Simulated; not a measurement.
# LiS (doublet): correlated methods under varied settings

What do other methods and options give for LiS (doublet) at this geometry, and how long do they take?

Computed with an electronic-structure code, Gaussian basis. Level: the settings change from run to run.

35 further runs of the same task are left out: 13 for a known fault of the program, 9 that didn't finish, 13 set aside as unsound or not needed.

## 1. What is computed

The geometry is a PBE0/def2-TZVPD stationary point (not a proven minimum) of the parent state, kept for this charge and spin.

2 atoms, charge 0, spin multiplicity 2.

Atoms are counted from 1 here; the program's logs count them from 0.

Bond lengths: S1–Li2 2.269 Å.

As a file:

| atom | x (Å) | y (Å) | z (Å) |
| --- | --- | --- | --- |
| S1 | 0.00000 | 0.00000 | 0.00000 |
| Li2 | 0.00000 | 0.00000 | 2.26910 |

## 2. CCSDT on ROHF/aug-cc-pVDZ

Contents of in.yaml:

```yaml
crystal:
  periodic: [false, false, false]
  atoms:
    - {symbol: S, position_ang: [0.000000, 0.000000, 0.000000]}
    - {symbol: Li, position_ang: [0.000000, 0.000000, 2.269100]}
basis:
  gaussian: {orbitals: aug-cc-pVDZ}
magnetization: {spin_polarized: false, initial_magnetization: 1}
correlation: {method: ccsdt, electrons: outside_noble_gas}
scf: {lower_state_search: full}
```

On the command line:

```
$ dft run in.yaml --threads 1 --pin off --events-out ev --progress --plain --max-ram 2393MiB
```

Standard output (excerpt; [...] marks lines left out):

```text
Functional definition: HF
  name "HF"
  cite "Fock, Z. Phys. 61, 126 (1930) doi:10.1007/BF01340294"
  parent pbe
[...]
813 factors; integrals over basis functions are off by at most 1.4e-7 eV
[...]
mean field -11020.62175684 eV, -405.0003795181 hartree, gradient 1.2e-6 eV, S^2 0.750000; 12 other end points of the search recorded, 0 dependent functions left out
[...]
determinant -11020.62175684 eV, -405.0003795181 hartree, with singles and doubles -11024.50202055 eV, -405.1429765794 hartree
determinant -11019.85955321 eV, -404.9723690514 hartree, with singles and doubles -11023.79490347 eV, -405.1169905061 hartree
6 core orbitals not correlated: weight in the atoms' cores, before any rotation towards them, 1.000 or more for the frozen orbitals, at most 0.000 for the correlated occupied ones
reference -11020.62175684 eV, -405.0003795181 hartree; 4, 3 occupied and 40, 41 virtual orbitals, 813 factors
second order -3.34510563 eV of doubles, -0.07010480 eV of singles
cycle   1  -3.77818839 eV  change   -3.6e-1 eV  update   5.4e-2
[...]
cycle  21  -4.00797573 eV  change   -2.8e-7 eV  update   6.6e-7
Total energy: -11024.62973257 eV, -405.1476699095 hartree
```

Run time: 32 s. Hardware: 1 thread of Intel Xeon at 2.50GHz, shared host.

From the report: correlation -4.0080 eV; T1 0.019; largest double amplitude 0.03.

## 3. BCCD on ROHF/aug-cc-pVDZ

in.yaml, as its differences from that of step 2:

```diff
@@ -8,3 +8,4 @@
 magnetization: {spin_polarized: false, initial_magnetization: 1}
-correlation: {method: ccsdt, electrons: outside_noble_gas}
-scf: {lower_state_search: full}
+hamiltonian: {pseudopotentials: {relativity: none}}
+correlation: {method: bccd, electrons: valence}
+accuracy: high
```

The command is unchanged.

Standard output (excerpt; [...] marks lines left out):

```text
Functional definition: HF
  name "HF"
  cite "Fock, Z. Phys. 61, 126 (1930) doi:10.1007/BF01340294"
  parent pbe
[...]
872 factors; integrals over basis functions are off by at most 4.1e-9 eV
[...]
mean field -11020.62175685 eV, -405.0003795184 hartree, gradient 4.6e-8 eV, S^2 0.750000; 9 other end points of the search recorded, 0 dependent functions left out
[...]
determinant -11020.62175685 eV, -405.0003795184 hartree, with singles and doubles -11024.54061078 eV, -405.1443947442 hartree
determinant -11019.85955322 eV, -404.9723690517 hartree, with singles and doubles -11023.83414686 eV, -405.1184326740 hartree
5 core orbitals not correlated: weight in the atoms' cores, before any rotation towards them, 1.000 or more for the frozen orbitals, at most 0.000 for the correlated occupied ones
reference -11020.62175685 eV, -405.0003795184 hartree; 5, 4 occupied and 40, 41 virtual orbitals, 872 factors
second order -3.38406138 eV of doubles, -0.07010673 eV of singles
cycle   1  -3.91875683 eV  change   -9.2e-2 eV  update   1.6e-2
[...]
cycle  23  -3.92447915 eV  change   1.0e-10 eV  update  7.9e-10
Total energy: -11024.54623600 eV, -405.1446014671 hartree
```

Wall time 24 s (1 thread of Intel Xeon at 2.50GHz, shared host).

From the report: correlation -3.9245 eV; largest double amplitude 0.03.

## 4. CCSD(T)/aug-cc-pVDZ

Contents of in.yaml:

```yaml
crystal:
  periodic: [false, false, false]
  atoms:
    - {symbol: S, position_ang: [0.000000, 0.000000, 0.000000]}
    - {symbol: Li, position_ang: [0.000000, 0.000000, 2.269100]}
basis:
  gaussian: {orbitals: aug-cc-pVDZ}
magnetization: {spin_polarized: true, initial_magnetization: 1}
hamiltonian: {xc: {name: PBE}}
correlation: {method: ccsd_t, electrons: all}
scf: {omitted_lower_state_checks: [cluster_reference]}
output: {forces: true}
```

The command is unchanged.

Standard output (excerpt; [...] marks lines left out):

```text
Functional definition: PBE
  name "PBE"
  cite "Perdew, Burke & Ernzerhof, Phys. Rev. Lett. 77, 3865 (1996) doi:10.1103/PhysRevLett.77.3865"
  parent pbe
[...]
478 factors; integrals over basis functions are off by at most 6.2e-4 eV
[...]
mean field -11034.45106019 eV, -405.5085970423 hartree, gradient 2.0e-6 eV, S^2 0.753106; 8 other end points of the search recorded, 0 dependent functions left out
reference -11020.50854962 eV, -404.9962192295 hartree; 10, 9 occupied and 40, 41 virtual orbitals, 478 factors
second order -3.65761661 eV of doubles, -0.17686038 eV of singles
cycle   1  -4.10584250 eV  change   -2.7e-1 eV  update   4.3e-2
[...]
cycle  15  -4.21184417 eV  change   -1.0e-7 eV  update   2.9e-7
perturbative correction -0.11649826 eV, -0.0042812321 hartree
[...]
Total energy: -11024.83689205 eV, -405.1552828799 hartree
Atom 0 at     0.000000     0.000000     0.000000 Å, force    -0.000000    -0.000000     0.475903 eV/Å
Atom 1 at     0.000000     0.000000     2.269100 Å, force    -0.000000    -0.000000    -0.475902 eV/Å
Dipole moment:     0.000000     0.000000     1.562409 e Å
Checks for a lower state left out: cluster_reference
```

It took 57 s on 1 thread of Intel Xeon at 2.50GHz, shared host.

From the report: ⟨S²⟩ of the determinant 0.753 (pure doublet: 0.75); correlation -4.3283 eV; T1 0.010; largest double amplitude 0.03. The orbitals are Kohn-Sham ones, so correlation energy and T1 don't compare with those on Hartree-Fock orbitals.

## 5. All runs side by side

Where basis and cores are those of an earlier UCCSDT(Q)/aug-cc-pVDZ run (-11024.6380 eV), and the state is the same kind, the miss against it is given.

| level | correlated | functions | energy (eV) | from UCCSDT(Q) (meV) | time |
| --- | --- | --- | --- | --- | --- |
| CCSDT on ROHF/aug-cc-pVDZ | outside noble gas | 50 | -11024.6297 | 8.3 | 32 s |
| BCCD on ROHF/aug-cc-pVDZ | valence | 50 | -11024.5462 |  | 24 s |
| CCSD(T)/aug-cc-pVDZ (on PBE orbitals) | all | 50 | -11024.8369 |  | 57 s |

## 6. What came out

| quantity | value |
| --- | --- |
| runs | 3 |
| quickest | BCCD on ROHF/aug-cc-pVDZ, 24 s |
| slowest | CCSD(T)/aug-cc-pVDZ (on PBE orbitals), 57 s |

What this shows: Total energies in different bases, with other cores or another treatment of relativity can't be set against each other. CCSD(T)/aug-cc-pVDZ (on PBE orbitals) took 2 times as long as BCCD on ROHF/aug-cc-pVDZ; the jobs differ in more than the method.
